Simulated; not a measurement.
Q: Se (trigonal Se type, space group No. 152) is relaxed with DFT-PBEsol with PAW potentials. What lattice parameters of the conventional cell result?

A: a = 4.037 Å, c = 5.123 Å.

Q: Give the free coordinates with the occupied sites.

A: In one choice of origin and axes:

| atom | site | symmetry | x | y | z |
|---|---|---|---|---|---|
| Se | 3b | .2. | 0.7513 | 0.7513 | 0.5000 |

Q: Is it a metal or does it have a gap at this level?

A: A gap of 0.39 eV, indirect.

Measured, for comparison: gap (eV) 1.95 [optical gap; temperature not stated; as given in Hadeel Moustafa, Jiban Kangsabanik, Fabian Bertoldo et al., Physical Review Materials (2024), arXiv:2306.05092] against 0.39 (no spin–orbit coupling). The calculation is for a static lattice.

Space group P3_121 (trigonal Se type). Symmetry was held in the PBEsol relaxation. A crystal of weakly bound chains computed without a dispersion correction: the cell and the soft elastic constants depend strongly on that. Spin–orbit coupling is left out wherever it is not named.

Potentials: the earlier of the program's two PAW sets. The files were generated under PBE; for other functionals the program regenerates the frozen cores, and for LDA and PBEsol the local potential too.
